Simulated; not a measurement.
# BH4+ (singlet): correlated methods under varied settings at scale of all distances = 1.523

Aim: run BH4+ (singlet) at one geometry under a spread of methods and options, and see what each costs and gives.

The runs use an electronic-structure code, Gaussian basis; the settings change from run to run.

13 further runs of the same task are left out: 7 that didn't finish, 6 set aside as unsound or not needed.

## (1) The system

The geometry derives from a PBE0/def2-TZVP stationary point (not a proven minimum). All distances are scaled together.

5 atoms, charge 1, spin multiplicity 1.

Atoms are counted from 1 here; the program's logs count them from 0.

No contacts short enough for the rule that draws bonds.

## (2) MRCISD+Q(2,3)/cc-pVDZ

Contents of in.yaml:

```yaml
crystal:
  periodic: [false, false, false]
  atoms:
    - {symbol: B, position_ang: [0.000000, 0.000000, 0.000000]}
    - {symbol: H, position_ang: [-0.023733, 1.311952, 1.294296]}
    - {symbol: H, position_ang: [-0.032475, -1.294500, 1.311563]}
    - {symbol: H, position_ang: [0.032475, 1.294500, -1.311563]}
    - {symbol: H, position_ang: [0.023733, -1.311952, -1.294296]}
basis:
  gaussian: {orbitals: cc-pVDZ}
total_charge: 1
correlation: {method: fic_mrcisd_q, electrons: outside_noble_gas, active_space: {window: {electrons: 2, orbitals: 3}, states: [{multiplicity: 1, weights: [1, 0.5]}], root: 1}}
scf: {lower_state_search: off}
```

On the command line:

```console
$ dft run in.yaml --threads 1 --pin off --events-out ev --progress --plain --max-ram 2393MiB
```

Standard output, cut to the lines that bear on the results:

```text
Functional definition: HF
  name "HF"
  cite "Fock, Z. Phys. 61, 126 (1930) doi:10.1007/BF01340294"
  parent pbe
[...]
626 factors; integrals over basis functions are off by at most 1.8e-7 eV
[...]
mean field -714.98202572 eV, -26.2751048129 hartree, gradient 4.5e-7 eV, S^2 0.000000; 0 other end points of the search recorded, 0 dependent functions left out
reference -714.98202572 eV, -26.2751048129 hartree; 4, 4 occupied and 30, 30 virtual orbitals, 626 factors
state -716.17484084 eV, -26.3189399602 hartree
state -710.45701857 eV, -26.1088138675 hartree
contracted CI cycle   1: correlation 0.00000000 eV, 0.0000000000 hartree, residual 1.16e1 eV
contracted CI cycle   2: correlation -3.18813575 eV, -0.1171618279 hartree, residual 3.16e0 eV
contracted CI cycle   3: correlation -3.47485582 eV, -0.1276985961 hartree, residual 1.48e0 eV
contracted CI cycle   4: correlation -3.53566947 eV, -0.1299334564 hartree, residual 6.58e-1 eV
contracted CI cycle   5: correlation -3.54930048 eV, -0.1304343868 hartree, residual 3.38e-1 eV
contracted CI cycle   6: correlation -3.55292121 eV, -0.1305674463 hartree, residual 1.65e-1 eV
contracted CI cycle   7: correlation -3.55349831 eV, -0.1305886544 hartree, residual 5.16e-2 eV
contracted CI cycle   8: correlation -3.55356496 eV, -0.1305911036 hartree, residual 2.00e-2 eV
contracted CI cycle   9: correlation -3.55357458 eV, -0.1305914571 hartree, residual 8.24e-3 eV
[...]
state -716.17484084 eV, -26.3189399602 hartree; corrected -720.26467007 eV, -26.4692384121 hartree
contracted CI cycle   1: correlation 0.00000000 eV, 0.0000000000 hartree, residual 1.19e1 eV
contracted CI cycle   2: correlation -3.64556953 eV, -0.1339722092 hartree, residual 3.43e0 eV
contracted CI cycle   3: correlation -4.08260245 eV, -0.1500328728 hartree, residual 1.79e0 eV
contracted CI cycle   4: correlation -4.18650373 eV, -0.1538511744 hartree, residual 8.84e-1 eV
contracted CI cycle   5: correlation -4.21256542 eV, -0.1548089237 hartree, residual 4.28e-1 eV
contracted CI cycle   6: correlation -4.21906804 eV, -0.1550478907 hartree, residual 1.95e-1 eV
contracted CI cycle   7: correlation -4.22000043 eV, -0.1550821553 hartree, residual 6.48e-2 eV
contracted CI cycle   8: correlation -4.22012893 eV, -0.1550868776 hartree, residual 3.00e-2 eV
contracted CI cycle   9: correlation -4.22015786 eV, -0.1550879407 hartree, residual 1.49e-2 eV
contracted CI cycle  10: correlation -4.22016551 eV, -0.1550882220 hartree, residual 7.66e-3 eV
contracted CI cycle  11: correlation -4.22016761 eV, -0.1550882992 hartree, residual 3.92e-3 eV
contracted CI cycle  12: correlation -4.22016805 eV, -0.1550883153 hartree, residual 1.48e-3 eV
contracted CI cycle  13: correlation -4.22016810 eV, -0.1550883172 hartree, residual 4.74e-4 eV
contracted CI cycle  14: correlation -4.22016811 eV, -0.1550883174 hartree, residual 1.43e-4 eV
state -710.45701857 eV, -26.1088138675 hartree; corrected -715.76494509 eV, -26.3038765691 hartree
Total energy: -715.76494509 eV, -26.3038765691 hartree
Checks for a lower state left out: stability, starts, cluster_reference, orbital_swaps, neighbouring_geometries, increment
```

Run time: 0.75 s. Hardware: 1 thread of Arm Neoverse V1, shared host.

From the report: 5 determinants; active occupations (of the averaged states) 1.49, 0.33, 0.18.

## (3) MP2 on RHF/6-31++G**

Contents of in.yaml:

```yaml
crystal:
  periodic: [false, false, false]
  atoms:
    - {symbol: B, position_ang: [0.000000, 0.000000, 0.000000]}
    - {symbol: H, position_ang: [-0.023733, 1.311952, 1.294296]}
    - {symbol: H, position_ang: [-0.032475, -1.294500, 1.311563]}
    - {symbol: H, position_ang: [0.032475, 1.294500, -1.311563]}
    - {symbol: H, position_ang: [0.023733, -1.311952, -1.294296]}
basis:
  gaussian: {orbitals: "6-31++G**"}
total_charge: 1
magnetization: {spin_polarized: false}
correlation: {method: mp2, electrons: valence}
scf: {lower_state_search: full}
output: {forces: true}
```

Launched as before.

Standard output, cut to the lines that bear on the results:

```text
Functional definition: HF
  name "HF"
  cite "Fock, Z. Phys. 61, 126 (1930) doi:10.1007/BF01340294"
  parent pbe
[...]
395 factors; integrals over basis functions are off by at most 4.0e-4 eV
[...]
mean field -714.85204751 eV, -26.2703282019 hartree, gradient 1.3e-6 eV, S^2 0.000000; 0 other end points of the search recorded, 0 dependent functions left out; unrestricted orbitals would lower it
[...]
unrestricted determinant -716.19245746 eV, -26.3195873590 hartree, S^2 1.3876
1 core orbitals not correlated: weight in the atoms' cores, before any rotation towards them, 1.000 or more for the frozen orbitals, at most 0.000 for the correlated occupied ones
reference -714.85204751 eV, -26.2703282019 hartree; 3, 3 occupied and 39, 39 virtual orbitals, 395 factors
second order -3.32218261 eV of doubles, -0.00000000 eV of singles
[...]
Total energy: -718.17423012 eV, -26.3924161610 hartree
Atom 0 at     0.000000     0.000000     0.000000 Å, force    -0.000000     0.000000     0.000000 eV/Å
Atom 1 at    -0.023733     1.311952     1.294296 Å, force     0.044175    -2.441978    -2.409115 eV/Å
Atom 2 at    -0.032475    -1.294500     1.311563 Å, force     0.060447     2.409496    -2.441256 eV/Å
Atom 3 at     0.032475     1.294500    -1.311563 Å, force    -0.060447    -2.409496     2.441256 eV/Å
Atom 4 at     0.023733    -1.311952    -1.294296 Å, force    -0.044175     2.441978     2.409115 eV/Å
Dipole moment:    -0.000000     0.000000     0.000000 e Å
```

Wall time 0.27 s (1 thread of Arm Neoverse V1, shared host).

## (4) CCSDT/def2-SVPD

in.yaml, as its differences from that of step 3:

```diff
@@ -9,7 +9,6 @@
 basis:
-  gaussian: {orbitals: "6-31++G**"}
+  gaussian: {orbitals: def2-SVPD}
 total_charge: 1
 magnetization: {spin_polarized: false}
-correlation: {method: mp2, electrons: valence}
-scf: {lower_state_search: full}
-output: {forces: true}
+hamiltonian: {xc: {name: PBE0}}
+correlation: {method: ccsdt, electrons: outside_noble_gas}
```

Same command.

Standard output, cut to the lines that bear on the results:

```text
Functional definition: PBE0
  name "PBE0"
  cite "Adamo & Barone, J. Chem. Phys. 110, 6158 (1999) doi:10.1063/1.478522"
  cite "Perdew, Burke & Ernzerhof, Phys. Rev. Lett. 77, 3865 (1996) doi:10.1103/PhysRevLett.77.3865"
  parent pbe
[...]
932 factors; integrals over basis functions are off by at most 2.0e-7 eV
[...]
mean field -720.62808863 eV, -26.4825937978 hartree, gradient 5.2e-6 eV, S^2 0.000000; 0 other end points of the search recorded, 0 dependent functions left out; unrestricted orbitals would lower it
[...]
unrestricted determinant -715.77825650 eV, -26.3043657546 hartree, S^2 1.3703
1 core orbitals not correlated: weight in the atoms' cores, before any rotation towards them, 1.000 or more for the frozen orbitals, at most 0.000 for the correlated occupied ones
reference -714.23803670 eV, -26.2477637208 hartree; 3, 3 occupied and 48, 48 virtual orbitals, 932 factors
second order -3.88789849 eV of doubles, -0.14513602 eV of singles
cycle   1  -4.52460751 eV  change   -4.9e-1 eV  update   1.1e-1
[...]
cycle  14  -5.35068510 eV  change   -3.7e-7 eV  update   6.1e-7
Total energy: -719.58872180 eV, -26.4443977714 hartree
```

Wall time 3.6 s (1 thread of Arm Neoverse V1, shared host).

From the report: correlation -5.3507 eV; T1 0.014; largest double amplitude 0.23. The orbitals are Kohn-Sham ones, so correlation energy and T1 don't compare with those on Hartree-Fock orbitals.

## (5) BCCD on UHF/def2-mTZVP

in.yaml, as its differences from that of step 4:

```diff
@@ -9,6 +9,6 @@
 basis:
-  gaussian: {orbitals: def2-SVPD}
+  gaussian: {orbitals: def2-mTZVP, fitting: {mean_field: def2-universal-jkfit}}
 total_charge: 1
-magnetization: {spin_polarized: false}
-hamiltonian: {xc: {name: PBE0}}
-correlation: {method: ccsdt, electrons: outside_noble_gas}
+magnetization: {spin_polarized: true, initial_magnetization: 0}
+correlation: {method: bccd, electrons: valence, diis_vectors: 1}
+scf: {lower_state_search: light}
```

The command is unchanged.

Standard output, cut to the lines that bear on the results:

```text
Functional definition: HF
  name "HF"
  cite "Fock, Z. Phys. 61, 126 (1930) doi:10.1007/BF01340294"
  parent pbe
[...]
147 factors; integrals over basis functions are off by at most 9.9e-1 eV
[...]
mean field -716.33242749 eV, -26.3247311626 hartree, gradient 1.4e-6 eV, S^2 1.418460; 11 other end points of the search recorded, 0 dependent functions left out
determinant -716.33242749 eV, -26.3247311626 hartree, with singles and doubles -719.12683791 eV, -26.4274238516 hartree
determinant -713.06575663 eV, -26.2046832227 hartree, with singles and doubles -715.35157327 eV, -26.2886854350 hartree
1 core orbitals not correlated: weight in the atoms' cores, before any rotation towards them, 1.000 or more for the frozen orbitals, at most 0.000 for the correlated occupied ones
reference -716.33242749 eV, -26.3247311626 hartree; 3, 3 occupied and 27, 27 virtual orbitals, 147 factors
second order -1.34797152 eV of doubles, -0.00000000 eV of singles
cycle   1  -3.07198466 eV  change   -3.6e-1 eV  update   8.3e-2
[...]
cycle  59  -3.11498466 eV  change    6.2e-6 eV  update   3.3e-6
WARN: the results are in doubt because among natural orbitals full CI differs from the method by -0.191 eV
Total energy: -719.44741214 eV, -26.4392047373 hartree
In doubt: among natural orbitals full CI differs from the method by -0.191 eV
```

Run time: 0.99 s. Hardware: 1 thread of Arm Neoverse V1, shared host.

From the report: ⟨S²⟩ of the determinant 1.418 (pure singlet: 0.00); correlation -3.1150 eV; largest double amplitude 0.22. The determinant is far from a pure spin state, so its energy mixes those of several spin states (harmless only where they are near-degenerate, as at dissociation). The program marks this result as in doubt; its last lines say why.

## (6) CCSD(T) on UHF/6-31++G**

in.yaml, as its differences from that of step 5:

```diff
@@ -9,6 +9,6 @@
 basis:
-  gaussian: {orbitals: def2-mTZVP, fitting: {mean_field: def2-universal-jkfit}}
+  gaussian: {orbitals: "6-31++G**"}
 total_charge: 1
 magnetization: {spin_polarized: true, initial_magnetization: 0}
-correlation: {method: bccd, electrons: valence, diis_vectors: 1}
-scf: {lower_state_search: light}
+correlation: {method: ccsd_t, electrons: valence, diis_vectors: 4}
+accuracy: high
```

The command is unchanged.

Standard output, cut to the lines that bear on the results:

```text
Functional definition: HF
  name "HF"
  cite "Fock, Z. Phys. 61, 126 (1930) doi:10.1007/BF01340294"
  parent pbe
[...]
911 factors; integrals over basis functions are off by at most 3.3e-9 eV
[...]
mean field -716.19252770 eV, -26.3195899404 hartree, gradient 3.0e-8 eV, S^2 1.387536; 11 other end points of the search recorded, 0 dependent functions left out
determinant -716.19252770 eV, -26.3195899404 hartree, with singles and doubles -719.18867777 eV, -26.4296964246 hartree
determinant -712.88481911 eV, -26.1980338918 hartree, with singles and doubles -715.25897305 eV, -26.2852824396 hartree
determinant -715.71513230 eV, -26.3020459830 hartree, with singles and doubles -719.27139593 eV, -26.4327362607 hartree
determinant -714.85208847 eV, -26.2703297073 hartree, with singles and doubles -719.55221935 eV, -26.4430563310 hartree
1 core orbitals not correlated: weight in the atoms' cores, before any rotation towards them, 1.000 or more for the frozen orbitals, at most 0.000 for the correlated occupied ones
reference -716.19252770 eV, -26.3195899404 hartree; 3, 3 occupied and 39, 39 virtual orbitals, 911 factors
second order -1.53812820 eV of doubles, -0.00000000 eV of singles
cycle   1  -2.97591011 eV  change   -1.5e-1 eV  update   3.2e-2
[...]
cycle  39  -3.10886902 eV  change  -4.2e-10 eV  update  1.3e-10
perturbative correction -0.22198511 eV, -0.0081578024 hartree
WARN: the results are in doubt because among natural orbitals full CI differs from the method by -0.233 eV
Total energy: -719.52338184 eV, -26.4419965720 hartree
In doubt: among natural orbitals full CI differs from the method by -0.233 eV
```

Wall time 2.6 s (1 thread of Arm Neoverse V1, shared host).

From the report: ⟨S²⟩ of the determinant 1.388 (pure singlet: 0.00); correlation -3.3309 eV; T1 0.143; largest double amplitude 0.22. The determinant is far from a pure spin state, so its energy mixes those of several spin states (harmless only where they are near-degenerate, as at dissociation). Mind the lines of doubt at the end of the log.

## (7) CCSDT(Q) on UHF/cc-pVDZ

in.yaml, as its differences from that of step 6:

```diff
@@ -9,6 +9,6 @@
 basis:
-  gaussian: {orbitals: "6-31++G**"}
+  gaussian: {orbitals: cc-pVDZ}
 total_charge: 1
 magnetization: {spin_polarized: true, initial_magnetization: 0}
-correlation: {method: ccsd_t, electrons: valence, diis_vectors: 4}
-accuracy: high
+correlation: {method: ccsdt_q, electrons: outside_noble_gas, diis_vectors: 4}
+scf: {omitted_lower_state_checks: [cluster_reference]}
```

Same command.

Standard output, cut to the lines that bear on the results:

```text
Functional definition: HF
  name "HF"
  cite "Fock, Z. Phys. 61, 126 (1930) doi:10.1007/BF01340294"
  parent pbe
[...]
626 factors; integrals over basis functions are off by at most 1.8e-7 eV
[...]
mean field -716.40403404 eV, -26.3273626549 hartree, gradient 1.7e-6 eV, S^2 1.403210; 10 other end points of the search recorded, 0 dependent functions left out
1 core orbitals not correlated: weight in the atoms' cores, before any rotation towards them, 1.000 or more for the frozen orbitals, at most 0.000 for the correlated occupied ones
reference -716.40403404 eV, -26.3273626549 hartree; 3, 3 occupied and 30, 30 virtual orbitals, 626 factors
second order -1.63560475 eV of doubles, -0.00000000 eV of singles
cycle   1  -2.08032659 eV  change   -4.4e-1 eV  update   9.5e-2
[...]
cycle  34  -3.71368861 eV  change   -1.6e-7 eV  update   7.9e-8
perturbative correction -0.03816812 eV, -0.0014026527 hartree
Total energy: -720.15589077 eV, -26.4652408466 hartree
Checks for a lower state left out: cluster_reference
```

Wall time 7 s (1 thread of Arm Neoverse V1, shared host).

From the report: ⟨S²⟩ of the determinant 1.403 (pure singlet: 0.00); correlation -3.7519 eV; T1 0.183; largest double amplitude 0.30. The determinant is far from a pure spin state, so its energy mixes those of several spin states (harmless only where they are near-degenerate, as at dissociation).

## (8) The runs in one table

Where basis and cores are those of an earlier FCI/cc-pVDZ run (-720.1662 eV), and the state is the same kind, the miss against it is given. † marks a result that the program doubts.

```tsv
level	correlated	functions	energy (eV)	from FCI (meV)	time
MRCISD+Q(2,3)/cc-pVDZ (excited root 1 of an average)	outside noble gas	34	-715.7649		0.75 s
MP2 on RHF/6-31++G**	valence	43	-718.1742		0.27 s
CCSDT/def2-SVPD (on PBE0 orbitals)	outside noble gas	52	-719.5887		3.6 s
BCCD on UHF/def2-mTZVP †	valence	31	-719.4474		0.99 s
CCSD(T) on UHF/6-31++G** †	valence	43	-719.5234		2.6 s
CCSDT(Q) on UHF/cc-pVDZ	outside noble gas	34	-720.1559	10.4	7 s
```

## (9) Results

```
quantity                         value
    runs                             6
quickest  MP2 on RHF/6-31++G**, 0.27 s
 slowest  CCSDT(Q) on UHF/cc-pVDZ, 7 s
```

In words: Total energies in different bases, with other cores or another treatment of relativity can't be set against each other. CCSDT(Q) on UHF/cc-pVDZ took 26 times as long as MP2 on RHF/6-31++G**; the jobs differ in more than the method.
